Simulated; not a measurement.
In the unnamed program at the r²SCAN level (PAW), KI in the rock salt structure (Fm-3m) relaxes to a = 7.092 Å. K has 6 nearest neighbours from 3.55 Å (octahedral); I has 6 nearest neighbours from 3.55 Å (octahedral). Against the elements it lies at -1.71 eV/atom, with no fitted shifts.

The Kohn–Sham gap is 4.58 eV (direct). The valence maximum lies at Γ and the conduction minimum at Γ. The screened hybrid HSE06 puts the gap at 4.94 eV. Gap from r²SCAN with spin–orbit coupling: 4.27 eV. The electron mass is 0.34 mₑ (isotropic).

The bulk modulus is 12.4 GPa. Bader charges are K +0.84, I -0.84 e.

Measured, for comparison: gap (eV) 6.10 [temperature not stated; as given in arXiv:cond-mat/9809176] against 4.58 (4.27 with spin–orbit coupling); HSE06 4.94; B₀ (GPa) 12.7 [0 K or low temperature; 4 K; as given in Klaus Doll, Hermann Stoll, Physical review. B, Condensed matter (1998), arXiv:cond-mat/9801031] against 12.4; ΔH_f (eV/atom) -1.70 [room temperature; 298 K; as given in Amanda Wang, Ryan Kingsbury, Matthew McDermott et al., Scientific Reports (2021), doi:10.1038/s41598-021-94550-5] against -1.71. The calculation is for a static lattice.

The cell was relaxed with r²SCAN under the symmetry of its start. The references are the lowest solids computed at this level, not always the standard phases. Scalar-relativistic: spin–orbit coupling is off unless named, which matters more the heavier the elements.

Potentials: the later of the program's two PAW sets.
